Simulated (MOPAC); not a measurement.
# PM6-D3 run of C4H6 (Bicyclo[1.1.0]butane)

Wanted: a geometry optimisation of C4H6 (Bicyclo[1.1.0]butane). 

The calculation is run with MOPAC 23.2.5.

5 further runs of the same task are left out: 1 that didn't finish, 4 set aside as unsound or not needed.

**The experiment to reproduce.**

NIST CCCBDB quotes, for the gas: dipole moment 0.68 D.

The runs below are set against these values where they give the same quantity.

**1. The structure to begin with**

The species is C4H6 (10 atoms), meant as a singlet with charge 0. As SMILES, `C1C2CC12`. All atoms were displaced at random from a relaxed shape. The run starts from this shape.

Bond lengths: C1–C2 1.466 Å, C2–C3 1.477 Å, C1–C4 1.470 Å, C2–C4 1.461 Å, C3–C4 1.486 Å, C1–H5 1.083 Å, C1–H6 1.100 Å, C2–H7 1.083 Å, C3–H8 1.099 Å, C3–H9 1.086 Å, C4–H10 1.076 Å. Some angles: C1–C2–C3 98.9°, C1–C2–C4 60.3°, C3–C2–C4 60.8°, C2–C1–C4 59.7°, C2–C3–C4 59.1°, C1–C4–C2 60.0°, C1–C4–C3 98.3°, C2–C4–C3 60.2°, C1–C2–H7 130.1°, C3–C2–H7 129.6°.

**2. A structure relaxation at PM6-D3**

Input file c4h6.mop:

```
PM6-D3 CHARGE=0 EF DISP BONDS CYCLES=300 GNORM=0.01 PRECISE AUX(PRECISION=6) T=10M THREADS=1
optimise of C4H6

C -0.496857 1 0.912476 1 -0.498988 1
C -0.473054 1 -0.544067 1 -0.332804 1
C 0.243140 1 -0.616346 1 0.957369 1
C 0.756529 1 0.224750 1 -0.155421 1
H -0.591570 1 1.295467 1 -1.507950 1
H -1.005573 1 1.546391 1 0.242502 1
H -0.700776 1 -1.331220 1 -1.040599 1
H -0.200987 1 -0.142564 1 1.843570 1
H 0.765989 1 -1.545252 1 1.166509 1
H 1.706682 1 0.163954 1 -0.656257 1
```

Started as:

```sh
$ mopac c4h6.mop
```

c4h6.out:

```text
MOPAC v23.2.5
PM6-D3 CALCULATION RESULTS
[...]
 *  GNORM      - EXIT WHEN GRADIENT NORM DROPS BELOW 0.010
[...]
           Empirical Formula: C4 H6  =    10 atoms
      MOLECULAR POINT GROUP   :   C2v
[...]
 CYCLE:     1 TIME:   0.008 TIME LEFT: 10.00M  GRAD.:   171.729 HEAT:  66.62457
[...]
 CYCLE:    30 TIME:   0.000 TIME LEFT: 10.00M  GRAD.:     0.008 HEAT:  58.32559
[...]
     SCF FIELD WAS ACHIEVED
[...]
                              SUM =         58.32559 KCAL/MOL = FINAL HEAT OF FORMATION
          TOTAL ENERGY            =       -568.90557 EV
          ELECTRONIC ENERGY       =      -2028.35633 EV
          CORE-CORE REPULSION     =       1459.45076 EV
          COSMO AREA              =         98.91 SQUARE ANGSTROMS
          COSMO VOLUME            =         83.74 CUBIC ANGSTROMS
          GRADIENT NORM           =          0.00775          =       0.00245 PER ATOM
          IONIZATION POTENTIAL    =         10.073813 EV
          HOMO LUMO ENERGIES (EV) =        -10.074  1.813
          NO. OF FILLED LEVELS    =         11
          MOLECULAR WEIGHT        =         54.0914         POINT GROUP:  C2v
[...]
                             CARTESIAN COORDINATES
   1    C       -0.505177247     0.936118074    -0.522120617
   2    C       -0.476081375    -0.578945038    -0.365483003
   3    C        0.251098267    -0.639563721     0.971796178
   4    C        0.788774746     0.213084115    -0.170434467
   5    H       -0.611734208     1.352466844    -1.521825513
   6    H       -1.008995683     1.559574220     0.213803726
   7    H       -0.878358627    -1.348505027    -0.973508451
   8    H       -0.177262863    -0.173517871     1.856910199
   9    H        0.782646624    -1.552575564     1.232523011
  10    H        1.767855182     0.308541847    -0.565437873
           Empirical Formula: C4 H6  =    10 atoms
[...]
              NET ATOMIC CHARGES AND DIPOLE CONTRIBUTIONS
  ATOM NO.   TYPE          CHARGE      No. of ELECS.   s-Pop       p-Pop
    1          C          -0.287779        4.2878     1.08924     3.19854
    2          C          -0.189318        4.1893     1.08766     3.10166
    3          C          -0.287776        4.2878     1.08924     3.19854
    4          C          -0.189330        4.1893     1.08766     3.10168
    5          H           0.150257        0.8497     0.84974
    6          H           0.155414        0.8446     0.84459
    7          H           0.171431        0.8286     0.82857
    8          H           0.155413        0.8446     0.84459
    9          H           0.150257        0.8497     0.84974
   10          H           0.171431        0.8286     0.82857
 DIPOLE           X         Y         Z       TOTAL
 POINT-CHG.     0.037    -0.043    -0.064     0.086
 HYBRID         0.105    -0.123    -0.183     0.244
 SUM            0.142    -0.166    -0.247     0.330
[...]
 * JOB ENDED NORMALLY *
[...]
```

It took 0.1 s on 1 thread of Arm Neoverse N1, shared host.

The path in brief:

```
step  energy from the first frame kept (eV)  largest force (eV/Å)
   0                                 0.0000                4.4314
   2                                -0.1858                2.0305
   4                                -0.2815                0.8580
   6                                -0.3138                0.9029
   8                                -0.3410                0.4025
  10                                -0.3537                0.1961
  12                                -0.3585                0.1380
  14                                -0.3594                0.0340
  16                                -0.3597                0.0171
  18                                -0.3598                0.0124
  20                                -0.3599                0.0065
  22                                -0.3599                0.0041
  24                                -0.3599                0.0009
  26                                -0.3599                0.0005
  28                                -0.3599                0.0002
  29                                -0.3599                0.0002
```

After the run. Bond lengths: C1–C2 1.523 Å, C2–C3 1.523 Å, C1–C4 1.523 Å, C2–C4 1.505 Å, C3–C4 1.523 Å, C1–H5 1.088 Å, C1–H6 1.088 Å, C2–H7 1.060 Å, C3–H8 1.088 Å, C3–H9 1.088 Å, C4–H10 1.060 Å. Some angles: C1–C2–C3 98.0°, C1–C2–C4 60.4°, C3–C2–C4 60.4°, C2–C1–C4 59.2°, C2–C3–C4 59.2°, C1–C4–C2 60.4°, C1–C4–C3 98.0°, C2–C4–C3 60.4°, C1–C2–H7 131.0°, C3–C2–H7 131.0°.

**3. Outcome**

At PM6-D3:

| quantity | value |
| --- | --- |
| total energy at the end | -20.90689 Eh |
| dipole moment | 0.33 D |
| HOMO energy | -10.07 eV |
| LUMO energy | 1.81 eV |
| HOMO–LUMO gap | 11.89 eV |
| dispersion energy | -4.96 kJ/mol |
| heat of formation | 58.3 kcal/mol |

What this shows: At the final geometry: Bond lengths: C1–C2 1.523 Å, C2–C3 1.523 Å, C1–C4 1.523 Å, C2–C4 1.505 Å, C3–C4 1.523 Å, C1–H5 1.088 Å, C1–H6 1.088 Å, C2–H7 1.060 Å, C3–H8 1.088 Å, C3–H9 1.088 Å, C4–H10 1.060 Å. Some angles: C1–C2–C3 98.0°, C1–C2–C4 60.4°, C3–C2–C4 60.4°, C2–C1–C4 59.2°, C2–C3–C4 59.2°, C1–C4–C2 60.4°, C1–C4–C3 98.0°, C2–C4–C3 60.4°, C1–C2–H7 131.0°, C3–C2–H7 131.0°. The optimisation took 29 steps and changed the energy by -0.360 eV. The measured dipole moment is 0.68 D (NIST CCCBDB); the computed value is 0.35 D (52 %) too low.
